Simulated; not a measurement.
For 1T (CdI2-type) ZrS2, PBE (PAW) gives:

| Property | Result |
|---|---|
| equilibrium lattice constant a | 3.685 Å |
| c axis length | 6.740 Å |

**Question.** What does r²SCAN0 (PAW) give for the same quantities?

**Answer.** 
- lattice constant a: 3.685 Å (is nearly the same)
- lattice parameter c: 6.113 Å (falls by 9.3 %)

For comparison: lattice constant a 3.662 Å (measured, temperature not stated, no zero-point or thermal correction; as tabulated in Björkman (2014), arXiv:1406.2436); lattice parameter c 5.805 Å (measured, temperature not stated, zero-point anharmonic expansion removed (computed with revB86b-DF2); no thermal correction; as tabulated in Björkman (2014), arXiv:1406.2436).

Changes are worked out from the printed values.

Unless a cell is named, each level is at its own relaxed cell (PBE 26.42, r²SCAN0 23.96 Å³/atom).

Caveats: for a layered or molecular solid the relaxed cell lies over 5 % above the published volume, where the minimum can be shallow (PBE, r²SCAN0); the cell comes from a level without a dispersion term, which matters for the spacing of layers, chains or molecules (PBE, r²SCAN0). The program's density-functional and Hartree–Fock values are scalar-relativistic unless marked +SOC, with PAW data made under PBE.
